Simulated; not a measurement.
RbBr (rock salt, space group No. 225), the unnamed program at the r²SCAN level (PAW), all energies at zero smearing, with the estimated change up to a 700 eV cutoff added, with one set of potentials and settings (totals compare only within such a set). Cell of 2 atoms (1 Rb, 1 Br): -6074.836 eV.

```tsv
element	reference phase	E (eV/atom)
Rb	Cmcm, 2 atoms in the cell	-3278.0015
Br	Cmce, 4 atoms in the cell	-2792.8603
```

Formation energy per atom, worked out: (-6074.836 − 1×(-3278.0015) − 1×(-2792.8603))/2 = -1.987 eV/atom (-192 kJ per mol of atoms), at 0 K, without zero-point energy or fitted corrections.

Measured, for comparison: ΔH_f (eV/atom) -2.04 [room temperature; 298 K; as given in Amanda Wang, Ryan Kingsbury, Matthew McDermott et al., Scientific Reports (2021), doi:10.1038/s41598-021-94550-5] against -1.99. The calculation is for a static lattice.

Space group Fm-3m (rock salt). The r²SCAN relaxation kept the symmetry of its start; phonons on a q-mesh show no instability. The references are the lowest solids computed at this level, not always the standard phases.

Potentials: the later of the program's two PAW sets.
